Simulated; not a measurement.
C (diamond, Fd-3m) is relaxed with PBEsol in a plane-wave PAW code. What lattice parameters of the conventional cell result?

a = 3.554 Å.

Is it a metal or does it have a gap at this level?

A gap of 4.03 eV, indirect.

Measured, for comparison: gap (eV) 5.48 [0 K or low temperature; as given in arXiv:1206.3780] against 4.03; a (Å) 3.553 [static lattice; 0 K; as given in Daniel Mejia-Rodriguez, S. B. Trickey, Physical review. B. (2018), arXiv:1807.09216] against 3.554. The calculation is for a static lattice.

The cell was relaxed with PBEsol under the symmetry of its start.

Potentials: the later of the program's two PAW sets.
